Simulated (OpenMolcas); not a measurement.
# C3H6O (acetone): a chain of runs

We compute the energy (singlet C3H6O, HF/ANO-RCC-MB), then the energy (singlet C3H6O, CASSCF(8,8)/ANO-RCC-VDZP), then the energy (singlet C3H6O, CASPT2(8,8)/ANO-RCC-VDZP), then a single-point energy (singlet C3H6O, CASPT2(8,8)/ANO-RCC-VDZP) of C3H6O. 

The calculation is run with OpenMolcas 26.06.

**Experimental background.**

The most precise data for acetone, $\mathrm{CH_3C(O)CH_3}$, are its rotational constants. For the ground vibrational state of the main isotopologue, $A = 10165.21778(28)$, $B = 8515.16307(25)$ and $C = 4910.19878(21)$ MHz, quoted from earlier work [2]. For $\mathrm{^{13}CH_3C(O)CH_3}$, millimetre and submillimetre absorption of an enriched gas sample gave $A = 10083.03346(8)$, $B = 8277.506507(96)$ and $C = 4811.468723(58)$ MHz, in a fit reaching 1100 GHz [2]. Both sets come from the ERHAM internal-rotation model in A-reduction, with standard errors in parentheses [2]. The substitution lowers $A$, $B$ and $C$ by 82.2, 237.7 and 98.7 MHz; a calculated geometry should reproduce these differences closely, with no change in its electronic energy surface.

Two torsionally excited states of the main isotopologue were fitted from room-temperature spectra; the constants are effective ones, and the authors advise caution with the excited-state model [1]. For $v_{12}=1$, $A = 10177.0066(33)$, $B = 8502.9735(21)$ and $C = 4910.3451(15)$ MHz [1]. For $v_{17}=1$, $A = 10191.123(98)$ and $B = 8480.859(81)$ MHz [1]. Relative to the ground state, $A$ rises by 11.8 and 25.9 MHz and $B$ falls by 12.2 and 34.3 MHz, so a single torsional quantum moves these constants by far more than the fitting errors.

The dipole moment is $2.93 \pm 0.03$ D along the $b$ inertial axis, an earlier result that two papers quote [1][2]. As this is the only nonzero component [2], it can be compared directly with a calculated total moment. The effective barrier to methyl internal rotation, derived in earlier work for the main isotopologue, is $249.232\ \mathrm{cm^{-1}}$ [2].

The vibrational data are coarser. Acetone vapour in humid air absorbs near 2970, 1735, 1435, 1365, 1217 and $1092\ \mathrm{cm^{-1}}$, an attribution that rests on a database [4]. A peak at $1738\ \mathrm{cm^{-1}}$, which emerged when 2-propanol was heated over alumina, was assigned to the C=O stretch of acetone [5]. It agrees with the 1735 band to $3\ \mathrm{cm^{-1}}$.

Acetone diluted 1:10 in porous $\mathrm{N_2}$ ice at 11 K, measured by FTIR transmission before irradiation, has its C=O stretch at $1710.9\ \mathrm{cm^{-1}}$ [3]. This is 24 to $27\ \mathrm{cm^{-1}}$ below the gas values, probably because of the surroundings, so the gas values are the better reference for a free molecule. Other bands of the ice include the $\mathrm{CC_2}$ symmetric and antisymmetric stretches at 791.8 and $1229.0\ \mathrm{cm^{-1}}$, $\mathrm{CH_3}$ rocking at 871.3, 897.9 and $1096.8\ \mathrm{cm^{-1}}$, and asymmetric $\mathrm{CH_3}$ stretches at 2970.2 and $3006.3\ \mathrm{cm^{-1}}$ [3]. Bands at 1366.2 and $1419.7\ \mathrm{cm^{-1}}$ are both assigned to symmetric $\mathrm{CH_3}$ deformation [3]; for the second this is unusual, since acetone bands above $1400\ \mathrm{cm^{-1}}$ normally belong to asymmetric deformations.

A static calculation yields equilibrium rotational constants, which differ from the ground-state ones by up to about 1 %, and harmonic wavenumbers, which lie above the observed fundamentals by roughly $30\ \mathrm{cm^{-1}}$ for C=O and by some 4 % for the C–H stretches.

Sources

[1] "Laboratory rotational spectroscopy of isotopic acetone, CH$_3^{13}$C(O)CH$_3$ and $^{13}$CH$_3$C(O)CH$_3$, and astronomical search in Sagittarius B2(N2)" (2019, arXiv:1907.08073)
[2] "LLWP -- A new Loomis-Wood Software at the Example of Acetone-13C1" (2022, arXiv:2207.13953)
[3] "Chemical reactions in the nitrogen-acetone ice induced by cosmic ray analogs: relevance for the Solar System" (2017, arXiv:1712.01829)
[4] "In situ IR spectroscopy data and effect of the operational parameters on the photocatalytic activity of N-doped TiO2" (2019, doi:10.1016/j.dib.2019.103917)
[5] "Na-Influenced Bulk and Surface Properties of the So-Called Iota(ι)-Alumina: Spectroscopy and Microscopy Studies" (2021, doi:10.3389/fchem.2021.633877)

The runs below aren't set against these values.

## 1. The molecule

C3H6O: 10 atoms, total charge 0, spin state singlet. SMILES: `CC(C)=O`. Geometry: relaxed at PBE0-D4/def2-TZVP.

Bond lengths: C1–C2 1.506 Å, C2–C3 1.506 Å, C2–O4 1.206 Å, C1–H5 1.093 Å, C1–H6 1.094 Å, C1–H7 1.088 Å, C3–H8 1.094 Å, C3–H9 1.088 Å, C3–H10 1.093 Å. Some angles: C1–C2–C3 116.4°, C1–C2–O4 121.8°, C3–C2–O4 121.8°, C2–C1–H5 110.6°, C2–C1–H6 109.7°, C2–C1–H7 110.1°, C2–C3–H8 109.7°, C2–C3–H9 110.1°, C2–C3–H10 110.6°, H5–C1–H6 106.8°.

## 2. The energy at HF/ANO-RCC-MB (DKH2) (run 1)

step1.inp

```
* C3H6O Hartree-Fock

&GATEWAY
 Coord
 10
 bohr
 C     -1.44280590     1.59436193    -1.14422917
 C      0.94108361     0.08825021    -0.75702429
 C      0.99229519    -1.63688077     1.50630069
 O      2.71175699     0.25473508    -2.18093292
 H     -3.09404858     0.35243392    -1.15518958
 H     -1.69791892     2.91169001     0.42896783
 H     -1.33754815     2.64448274    -2.90942234
 H     -0.44200694    -3.11067817     1.29181678
 H      2.84725035    -2.50502095     1.69281666
 H      0.52175338    -0.59337400     3.22651839
 Basis=ANO-RCC-MB
 Group=NoSym

&SEWARD

&SCF
 PrOrbitals=1 1
```

Run with:

```sh
$ export MOLCAS_MEM=1860
$ pymolcas step1.inp > step1.log
```

The program printed, shortened:

```text
--- Start Module: gateway ---
[...]
--- Stop Module: gateway /rc=_RC_ALL_IS_WELL_ ---
--- Start Module: seward ---
[...]
      Basis functions           26
--- Stop Module: seward /rc=_RC_ALL_IS_WELL_ ---
[...]
--- Start Module: scf ---
[...]
       Convergence after  11 Iterations
[...]
::    Total SCF energy                               -191.8273630589
[...]
      Total spin, S                                     0.0000000000
[...]
      Total electronic charge=   32.000000
      Total            charge=   -0.000000
[...]
      Dipole Moment (debye):
      Origin of the operator (angstrom)=    0.4197    0.0394   -0.3376
                   X= -2.3334E+00               Y= -2.1889E-01               Z=  1.8768E+00           Total=  3.0025E+00
      Quadrupole Moment (debye*angstrom):
[...]
--- Stop Module: scf /rc=_RC_ALL_IS_WELL_ ---
[...]
```

Run time: 3.6 s. Hardware: 1 thread of AMD EPYC 7B13 (Zen 3), shared host; peak memory 0.38 GiB.

## 3. The energy at CASSCF(8,8)/ANO-RCC-VDZP (DKH2, RICD fitting) (run 2)

step2.inp

```
&GATEWAY
COORD
10
bohr
C     -1.44280590     1.59436193    -1.14422917
C      0.94108361     0.08825021    -0.75702429
C      0.99229519    -1.63688077     1.50630069
O      2.71175699     0.25473508    -2.18093292
H     -3.09404858     0.35243392    -1.15518958
H     -1.69791892     2.91169001     0.42896783
H     -1.33754815     2.64448274    -2.90942234
H     -0.44200694    -3.11067817     1.29181678
H      2.84725035    -2.50502095     1.69281666
H      0.52175338    -0.59337400     3.22651839
BASIS=ANO-RCC-MB
GROUP=NoSym
&SEWARD
&RASSCF
FILEORB=$CurrDir/step1.ScfOrb
SPIN=1
NACTEL=8 0 0
INACTIVE=12
RAS2=8
ORBLISTING=Nothing
>>> COPY $Project.RunFile RUNFIL1
>>> COPY $Project.RasOrb INPORB
&GATEWAY
COORD
10
bohr
C     -1.44280590     1.59436193    -1.14422917
C      0.94108361     0.08825021    -0.75702429
C      0.99229519    -1.63688077     1.50630069
O      2.71175699     0.25473508    -2.18093292
H     -3.09404858     0.35243392    -1.15518958
H     -1.69791892     2.91169001     0.42896783
H     -1.33754815     2.64448274    -2.90942234
H     -0.44200694    -3.11067817     1.29181678
H      2.84725035    -2.50502095     1.69281666
H      0.52175338    -0.59337400     3.22651839
BASIS=ANO-RCC-VDZP
GROUP=NoSym
RICD
&SEWARD
>>> COPY $Project.RunFile RUNFIL2
&EXPBAS
&RASSCF
FILEORB=$Project.ExpOrb
SPIN=1
NACTEL=8 0 0
INACTIVE=12
RAS2=8
ORBLISTING=Nothing
ORBAPPEAR=Compact
```

Run with:

```sh
$ export MOLCAS_MEM=1860
$ pymolcas step2.inp > step2.log
```

The program printed, shortened:

```text
--- Start Module: gateway ---
[...]
--- Stop Module: gateway /rc=_RC_ALL_IS_WELL_ ---
[...]
      Basis functions           26
[...]
      Number of active orbitals                  8
[...]
      Spin quantum number                      0.0
[...]
      Active orbitals                            8
[...]
      Number of CSFs                          1764
[...]
      Number of root(s) required                 1
[...]
      Convergence after 28 iterations
[...]
      printout of CI-coefficients larger than  0.05 for root  1
      energy=    -191.931008
      conf/sym  11111111     Coeff  Weight
             1  22220000   0.96423 0.92973
            58  22022000  -0.18881 0.03565
            84  u2d2u00d  -0.05251 0.00276
      Natural orbitals and occupation numbers for root  1
      sym 1:   1.980502   1.978231   1.912556   1.985046   0.087469   0.015987   0.018509   0.021701
      ************************************************************************************************************************
      *                                                    Final results                                                     *
[...]
::    RASSCF root number  1 Total energy:   -191.93100751
[...]
      Basis functions           86
[...]
--- Start Module: expbas ---
[...]
--- Stop Module: expbas /rc=_RC_ALL_IS_WELL_ ---
--- Start Module: rasscf ---
[...]
      Convergence after 16 iterations
[...]
      Natural orbitals and occupation numbers for root  1
      sym 1:   1.980896   1.978585   1.939355   1.984206   0.060834   0.015846   0.018277   0.022001
      ************************************************************************************************************************
      *                                                    Final results                                                     *
[...]
::    RASSCF root number  1 Total energy:   -192.23628176
[...]
      Total electronic charge=   32.000000
      Total            charge=   -0.000000
[...]
      Dipole Moment (debye):
      Origin of the operator (angstrom)=    0.4197    0.0394   -0.3376
                   X= -2.2768E+00               Y= -2.1754E-01               Z=  1.8386E+00           Total=  2.9345E+00
      Quadrupole Moment (debye*angstrom):
[...]
--- Stop Module: rasscf /rc=_RC_ALL_IS_WELL_ ---
[...]
```

Run time: 13 s. Hardware: 1 thread of AMD EPYC 7B13 (Zen 3), shared host; peak memory 0.38 GiB.

## 4. The energy at CASPT2(8,8)/ANO-RCC-VDZP (DKH2, RICD fitting, ipea shift 0.25 Eh, pt2 variant SS) (run 3)

step3.inp

```
&GATEWAY
COORD
10
bohr
C     -1.44280590     1.59436193    -1.14422917
C      0.94108361     0.08825021    -0.75702429
C      0.99229519    -1.63688077     1.50630069
O      2.71175699     0.25473508    -2.18093292
H     -3.09404858     0.35243392    -1.15518958
H     -1.69791892     2.91169001     0.42896783
H     -1.33754815     2.64448274    -2.90942234
H     -0.44200694    -3.11067817     1.29181678
H      2.84725035    -2.50502095     1.69281666
H      0.52175338    -0.59337400     3.22651839
BASIS=ANO-RCC-VDZP
GROUP=NoSym
RICD
&SEWARD
&RASSCF
FILEORB=$CurrDir/step2.RasOrb
SPIN=1
NACTEL=8 0 0
INACTIVE=12
RAS2=8
ORBLISTING=Nothing
ORBAPPEAR=Compact
&CASPT2
IMAGINARY=0.2
```

Run with:

```sh
$ export MOLCAS_MEM=1860
$ pymolcas step3.inp > step3.log
```

The program printed, shortened:

```text
--- Start Module: gateway ---
[...]
--- Stop Module: gateway /rc=_RC_ALL_IS_WELL_ ---
[...]
      Basis functions           86
[...]
--- Start Module: rasscf ---
[...]
      Number of active orbitals                  8
[...]
      Spin quantum number                      0.0
[...]
      Active orbitals                            8
[...]
      Number of CSFs                          1764
[...]
      Number of root(s) required                 1
[...]
      Convergence after  7 iterations
[...]
      printout of CI-coefficients larger than  0.05 for root  1
      energy=    -192.236282
      conf/sym  11111111     Coeff  Weight
             1  22220000   0.97095 0.94274
            58  22022000  -0.15231 0.02320
            74  2ud2u00d  -0.06057 0.00367
           113  02220020  -0.05748 0.00330
           139  2uu2d00d  -0.05986 0.00358
      Natural orbitals and occupation numbers for root  1
      sym 1:   1.980896   1.978584   1.939357   1.984206   0.060833   0.015846   0.018276   0.022002
      ************************************************************************************************************************
      *                                                    Final results                                                     *
[...]
::    RASSCF root number  1 Total energy:   -192.23628177
[...]
      Total electronic charge=   32.000000
      Total            charge=   -0.000000
[...]
      Dipole Moment (debye):
      Origin of the operator (angstrom)=    0.4197    0.0394   -0.3376
                   X= -2.2767E+00               Y= -2.1755E-01               Z=  1.8386E+00           Total=  2.9345E+00
      Quadrupole Moment (debye*angstrom):
[...]
--- Stop Module: rasscf /rc=_RC_ALL_IS_WELL_ ---
[...]
--- Start Module: caspt2 ---
[...]
      E2 (Variational):          -0.5056294332
      Total energy:            -192.7419111982
[...]
      Reference weight:           0.86241
[...]
::    CASPT2 Root  1     Total energy:   -192.74191120
[...]
--- Stop Module: caspt2 /rc=_RC_ALL_IS_WELL_ ---
[...]
```

Run time: 9 s. Hardware: 1 thread of AMD EPYC 7B13 (Zen 3), shared host; peak memory 0.08 GiB.

## 5. The distorted shape: the energy at CASPT2(8,8)/ANO-RCC-VDZP (DKH2, RICD fitting, ipea shift 0.25 Eh, pt2 variant SS) (run 4)

step4.input

```
>>> EXPORT MOLCAS_PRINT=2
&GATEWAY
COORD
10
angstrom
C       -0.861664       0.889642      -0.615370
C        0.399836       0.092642      -0.410470
C        0.426936      -0.820258       0.787230
O        1.336836       0.180742      -1.163970
H       -1.735464       0.232442      -0.621170
H       -0.996664       1.586742       0.217130
H       -0.805964       1.445342      -1.549470
H       -0.332064      -1.600158       0.673730
H        1.506700      -1.325600       0.895800
H        0.177936      -0.268058       1.697530
BASIS = ANO-RCC-VDZP
GROUP = NoSym
RICD
&SEWARD
&RASSCF
FILEORB = $CurrDir/step2.RasOrb
SPIN = 1
NACTEL = 8 0 0
INACTIVE = 12
RAS2 = 8
ORBLISTING = Nothing
ORBAPPEAR = Compact
&CASPT2
IMAGINARY = 0.2
```

Run with:

```sh
$ export MOLCAS_MEM=1860
$ pymolcas step4.input > step4.log
```

The program printed, shortened:

```text
--- Start Module: gateway ---
[...]
--- Stop Module: gateway /rc=_RC_ALL_IS_WELL_ ---
[...]
      Basis functions           86
[...]
--- Start Module: rasscf ---
[...]
      Number of active orbitals                  8
[...]
      Spin quantum number                      0.0
[...]
      Active orbitals                            8
[...]
      Number of CSFs                          1764
[...]
      Number of root(s) required                 1
[...]
      Convergence after 10 iterations
[...]
      printout of CI-coefficients larger than  0.05 for root  1
      energy=    -192.229005
      conf/sym  11111111     Coeff  Weight
             1  22220000  -0.97089 0.94263
            58  22022000   0.15263 0.02330
            74  2ud2u00d   0.06098 0.00372
           113  02220020   0.05739 0.00329
           139  2uu2d00d   0.06007 0.00361
      Natural orbitals and occupation numbers for root  1
      sym 1:   1.980915   1.978573   1.939134   1.984205   0.061056   0.015840   0.018272   0.022005
      ************************************************************************************************************************
      *                                                    Final results                                                     *
[...]
::    RASSCF root number  1 Total energy:   -192.22900539
[...]
      Total electronic charge=   32.000000
      Total            charge=   -0.000000
[...]
      Dipole Moment (debye):
      Origin of the operator (angstrom)=    0.3232    0.0845   -0.3473
                   X= -2.3266E+00               Y= -1.7546E-01               Z=  1.8088E+00           Total=  2.9522E+00
      Quadrupole Moment (debye*angstrom):
[...]
--- Stop Module: rasscf /rc=_RC_ALL_IS_WELL_ ---
[...]
--- Start Module: caspt2 ---
[...]
      E2 (Variational):          -0.5069208272
      Total energy:            -192.7359262201
[...]
      Reference weight:           0.86108
[...]
::    CASPT2 Root  1     Total energy:   -192.73592622
[...]
--- Stop Module: caspt2 /rc=_RC_ALL_IS_WELL_ ---
[...]
```

It took 9.6 s on 1 thread of AMD EPYC 7B13 (Zen 3), shared host; peak memory 0.08 GiB.

## 6. All runs side by side

| run | level | integral approximation | active rule | partner | energy (Eh) | dipole moment (D) of the reference | wall time |
| --- | --- | --- | --- | --- | --- | --- | --- |
| 1 | HF/ANO-RCC-MB (DKH2) | none | – | base | -191.827363 | 3.00 | 3.6 s |
| 2 | CASSCF(8,8)/ANO-RCC-VDZP (DKH2, RICD fitting) | RICD | frontier window | base | -192.236282 | 2.93 | 13 s |
| 3 | CASPT2(8,8)/ANO-RCC-VDZP (DKH2, RICD fitting, ipea shift 0.25 Eh, pt2 variant SS) | RICD | frontier window | base | -192.741911 | 2.93 | 9 s |
| 4 | CASPT2(8,8)/ANO-RCC-VDZP (DKH2, RICD fitting, ipea shift 0.25 Eh, pt2 variant SS) | RICD | frontier window | C3–H9 1.20 Å | -192.735926 | 2.95 | 9.6 s |

## 7. Outcome

```
                                                         quantity          value
                                    distorted shape: total energy  -192.73593 Eh
                  distorted shape: dipole moment (CASSCF density)         2.95 D
energy change with the C3–H9 bond stretched from 1.088 to 1.197 Å       0.163 eV
```

What this shows: With the C3–H9 bond stretched from 1.088 to 1.197 Å the energy rises by 0.16 eV (15.7 kJ/mol). The first shape isn't relaxed at this level, so the change isn't measured from a minimum. In run 1 the basis is minimal, so the values are rough. All runs together took 35 s, the longest 13 s.
